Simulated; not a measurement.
Data sheet: BaTiO₃ (DFT)

BaTiO3:
```yaml
crystal:
  lattice:
    - [3.95535, 0.00000, 0.00000]
    - [0.00000, 3.95535, 0.00000]
    - [0.00000, 0.00000, 4.04455]
  atoms:
    - { symbol: Ti, position: [0.50000, 0.50000, 0.44701] }
    - { symbol: Ba, position: [0.00000, 0.00000, 0.93175] }
    - { symbol: O, position: [0.50000, 0.50000, 0.90192] }
    - { symbol: O, position: [0.50000, 0.00000, 0.41266] }
    - { symbol: O, position: [0.00000, 0.50000, 0.41266] }
```

Space group P4mm (No. 99); conventional cell a = 3.9553 Å, b = 3.9553 Å, c = 4.0445 Å, α = 90.00°, β = 90.00°, γ = 90.00°.

Method: PBEsol in a plane-wave PAW code. Structure relaxed to zero pressure with the same functional. Other levels are named where they apply.

**Cell and energy**

- Volume per atom: 12.66 Å³
- Density: 6.12 g/cm³
- Formation energy from the elements (no fitted shifts): -3.18 eV/atom

**Electronic structure**

- Band gap: 1.85 eV (indirect)
- Valence-band maximum: at A
- Conduction-band minimum: at Γ
- Smallest direct gap on the standard path: 2.22 eV
- Electron effective mass: 0.40, 0.40, 7.5 mₑ (principal values)
- Electron effective mass with spin–orbit coupling: 0.40, 0.40, 7.4 mₑ (principal values)
- Hole effective mass: 0.80, 0.80, 21 mₑ (principal values)
- Hole effective mass with spin–orbit coupling: 0.80, 0.80, 21 mₑ (principal values)
- HSE06 gap on the PBEsol cell: 3.33 eV
- Gap with spin–orbit coupling: 1.85 eV

**Mechanics**

- Bulk modulus (Birch–Murnaghan fit): 122 GPa
- Pressure derivative B′: 10.3

**Dielectric response**

* **Electronic dielectric constant ε∞ (DFPT)**: 6.44 (xx = yy), 5.73 (zz)
* **Born charges (a third of the trace)**: Ti +6.60, Ba +2.79, O -3.24 to -2.91 e
* **Largest static χ(2) component**: 30 pm/V

Measured values beside these (the calculation is for a static lattice, so differences also hold thermal and zero-point effects unless the basis says static lattice):

```tsv
quantity	measured	PBEsol	basis and source
gap (eV)	3.26	1.85 (1.85 with spin–orbit coupling); HSE06 3.33	optical gap; temperature not stated; as given in Jiangang He, Cesare Franchini, Journal of Physics Condensed Matter (2017), arXiv:1706.08159
```

The cell was relaxed with PBEsol under the symmetry of its start. No spin polarisation was allowed. The references are the lowest solids computed at this level, not always the standard phases (solids in place of the gases). Spin–orbit coupling is left out wherever it is not named.

Potentials: the later of the program's two PAW sets.
